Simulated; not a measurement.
# Phonon frequencies of one carbide, zinc-blende 3C-SiC, at X and L

Method: BLYP (plane waves, PAW). References are measured values at room or unstated temperature, uncorrected unless marked, so that the deviations hold thermal and zero-point effects besides the level's error.

Values in cm⁻¹.

```
solid          reference  BLYP  deviation (%)
-------------  ---------  ----  -------------
3C-SiC (X TO)        761   714           -6.2
3C-SiC (X TA)        373   373            0.0
3C-SiC (L TO)        766   724           -5.5
3C-SiC (X LO)        829   789           -4.8
3C-SiC (X LA)        640   618           -3.4
3C-SiC (L LA)        610   593           -2.8
3C-SiC (L LO)        838   801           -4.4
3C-SiC (L TA)        266   270           +1.5
```

Over these 8 modes of the one solid the mean deviation is -3.2 %, the mean absolute deviation 3.6 % (median 3.9 %), and the worst case 3C-SiC (X TO) at -6.2 %; the value is below the reference in 6 of 8 cases.

Differences are worked out from the printed values.

Each level is taken at its own relaxed cell. The program's density-functional and Hartree–Fock values are scalar-relativistic unless marked +SOC, with PAW data made under PBE.

Not in this set, of the carbides with a reference value in our tables and a result at some level: 7 for no value at BLYP (not run, a failed fit, an unstable or unbound cell, or a value held back for tests). These can be a level's best or worst cases. Solids without a released value at any level aren't counted. Layered and molecular crystals are counted apart.

References as tabulated in Wang et al. (1996), arXiv:mtrl-th/9510002.
